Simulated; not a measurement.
Task: Rh (fcc (Cu type), Fm-3m) is relaxed with plane-wave PAW LDA. What lattice parameters of the conventional cell result?

Result: a = 3.754 Å.

Measured, for comparison: a (Å) 3.794 [static lattice; 0 K; as given in Daniel Mejia-Rodriguez, S. B. Trickey, Physical review. B. (2018), arXiv:1807.09216] against 3.754. The calculation is for a static lattice.

Symmetry was held in the LDA relaxation. The run is not spin-polarised.

Potentials: the later of the program's two PAW sets.
